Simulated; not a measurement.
According to PBEsol (plane waves, PAW), SrTe in the rock salt structure (Fm-3m) relaxes to a = 6.607 Å. Sr has 6 nearest neighbours from 3.30 Å (octahedral); Te has 6 nearest neighbours from 3.30 Å (octahedral). Its formation energy from the elements is -1.74 eV/atom, with no fitted shifts.

It is gapped at this level: 1.57 eV (indirect). The valence maximum lies at Γ and the conduction minimum at X (3 equivalent valleys). HSE06 on the same cell gives 2.37 eV. Gap from PBEsol with spin–orbit coupling: 1.28 eV. Electrons at the band edge weigh 0.24, 0.24, 1.3 mₑ (principal values).

An equation-of-state fit gives a bulk modulus of 35.7 GPa.

Measured, for comparison: a (Å) 6.659 [temperature not stated; as given in S. C. Rakesh Roshan, N. Yedukondalu, Rajmohan Muthaiah et al., ACS Applied Energy Materials (2021), arXiv:2110.13857] against 6.607; B₀ (GPa) 39.5 [temperature not stated; as given in S. C. Rakesh Roshan, N. Yedukondalu, Rajmohan Muthaiah et al., ACS Applied Energy Materials (2021), arXiv:2110.13857] against 35.7. The calculation is for a static lattice.

The cell was relaxed with PBEsol under the symmetry of its start. The references are the lowest solids computed at this level, not always the standard phases. Scalar-relativistic: spin–orbit coupling is off unless named, which matters more the heavier the elements.

Potentials: the later of the program's two PAW sets.
